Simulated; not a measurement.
For 2H MoTe₂, PBEsol (plane waves, PAW) gives:

equilibrium lattice constant a: 3.494 Å
lattice parameter c: 14.004 Å
bulk modulus B0: 29.2 GPa
cohesive energy: 4.54 eV/atom
enthalpy of formation: -0.288 eV/atom

What does r²SCAN-D4 (PAW) give for the same quantities?


- lattice constant a: 3.546 Å (increases by 1.5 %)
- lattice parameter c: 14.251 Å (rises by 1.8 %)
- bulk modulus: 29.8 GPa (increases by 2.1 %)
- cohesive energy: 3.87 eV/atom (shrinks by 0.67 eV/atom)
- formation enthalpy: -0.312 eV/atom (moves by -0.024 eV/atom)

For comparison: lattice constant a 3.518 Å (measured, 300 K, not corrected to a static lattice; as tabulated in arXiv:1605.07067); lattice parameter c 13.974 Å (measured, 300 K, no zero-point or thermal correction; as tabulated in arXiv:1605.07067).

Changes are worked out from the printed values.

Unless a cell is named, each level is at its own relaxed cell (PBEsol 24.68, r²SCAN-D4 25.87 Å³/atom).

Levels without +SOC leave out spin–orbit coupling, which shifts energies and cells of such heavy elements.

Caveats: the cell comes from a level without a dispersion term, which matters for the spacing of layers, chains or molecules (PBEsol). The program's density-functional and Hartree–Fock values are scalar-relativistic unless marked +SOC, with PAW data made under PBE.
